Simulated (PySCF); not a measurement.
Working out the ionisation energy of Ar

Ar [Ar] (1S) → Ar⁺ [Ne] 3s2 3p5 (2P). All numbers are calculated (PySCF 2.14, no relativity, point nucleus, in aug-cc-pV(Q+d)Z). Frozen: [Ne]. Energies in hartree (1 hartree = 27.21139 eV):

| part | Ar (lower) | Ar⁺ (upper) |
| --- | --- | --- |
| UHF | -526.816805 | -526.282122 |
| CCSD correlation | -0.250893 | -0.209492 |
| (T) | -0.008988 | -0.006682 |

Task: What does Hartree-Fock give?

Result: (-526.282122) − (-526.816805) = 0.534683 hartree = 14.549 eV.

Task: What do CCSD and CCSD(T) give?

Result: The CCSD correlation energies differ by 0.041401 hartree = 1.127 eV and the triples by 0.002306 hartree = 0.063 eV, so CCSD gives 15.676 eV and CCSD(T) 15.739 eV.

Measured between the centres of the two terms (NIST): 15.819 eV, so CCSD(T) (valence) is off by -0.080 eV.

What remains against the reference includes basis incompleteness, the frozen core and higher excitations.
